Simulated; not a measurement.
For antifluorite Mg₂Si, PBE-D4 (PAW) gives:

```
Quantity                     Result
-------------------  --------------
lattice parameter a         6.300 Å
formation enthalpy   -0.213 eV/atom
```

The PBE-D4 run warned that an interatomic distance in the relaxed cell lies near a switch of the dispersion term, which can move the cell.

Q: What does PBE0 (PAW) give for the same quantities?

A: 
- lattice constant a: 6.333 Å (rises by 0.5 %)
- formation enthalpy: -0.197 eV/atom (moves by +0.016 eV/atom)

For comparison: formation enthalpy -0.269 eV/atom (measured, 298 K, copied from a table, unchecked, no zero-point or thermal correction; as tabulated in Wang et al. (2021), doi:10.1038/s41598-021-94550-5).

Changes are worked out from the printed values.

Unless a cell is named, each level is at its own relaxed cell (PBE-D4 20.84, PBE0 21.17 Å³/atom).

The program's density-functional and Hartree–Fock values are scalar-relativistic unless marked +SOC, with PAW data made under PBE.
